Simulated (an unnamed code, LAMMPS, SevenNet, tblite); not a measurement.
## Wurtzite ZnS (high-temperature phase), elastic constant C11

Reference value: 131 GPa (measured, temperature not stated, not corrected to a static lattice; as tabulated in Grünwald et al. (2012), arXiv:1201.2992).

```csv
level (code),value (GPa),cell (Å³/atom),difference (%)
Stillinger–Weber CdTeZnSeHgS0.sw (LAMMPS),109,19.75,-16.8
GFN2-xTB (tblite),90.8,20.99,-31
SevenNet-0,114,20.26,-13.0
PBE (unnamed code),115,20.18,-12.2
PBE0 (unnamed code),124,19.92,-5.3
```

The reference's temperature isn't stated, so close values are not ranked against it. Off by more than 25 %, or 35 % on the side where a correction would as a rule narrow the miss (bounds picked here): GFN2-xTB (-31 %).

The measured value isn't corrected to a static lattice, so vibrations enter the comparison. A static lattice is as a rule stiffer than a warm one, by over a tenth in soft solids. GFN2-xTB: the method was fitted mainly to molecules. GFN2-xTB: the run uses a supercell at the zone centre in place of a k mesh, and its C11 and C22, which hexagonal symmetry makes equal, come out at 90.8 and 80.5 GPa, so its value is rough. Each level is taken at its own relaxed cell. K meshes differ between the levels. The unnamed code's density-functional and Hartree–Fock values are scalar-relativistic unless marked +SOC, with PAW data made under PBE.

Empirical potentials (Stillinger–Weber CdTeZnSeHgS0.sw) are fitted to chosen data: where that held the value shown, agreement is built in, and what lay outside the fit can be far off. Machine-learned potentials (SevenNet-0) are trained on DFT data: a solid inside that data is no test of them.

Differences are worked out from the printed values.

The unnamed code is a first-principles code.
